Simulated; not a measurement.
CdGa₂Se₄ (I-4, No. 82), treated with PBEsol (plane waves, PAW).

Run with plane-wave cutoff 500 eV, 10×10×10 k mesh, Fermi–Dirac smearing 0.05 eV, scalar-relativistic PAW data made under PBE.

Computed at the level's own relaxed cell.

Question: Estimate the volume per atom, lattice parameter a, lattice parameter c and band gap that the calculation returns.

Answer: 
- volume per atom: 25.25 Å³/atom
- lattice parameter a: 5.726 Å
- lattice parameter c: 10.782 Å
- band gap: 1.37 eV (on the SCF k mesh)

Measured, for comparison: band gap 2.43 eV (temperature not stated, no zero-point or thermal correction; as tabulated in Kim et al. (2020), doi:10.1038/s41597-020-00723-8).

Spin–orbit coupling is not included.

It cost very roughly 18 core-minutes of CPU time.

The program is a code for electronic structure.
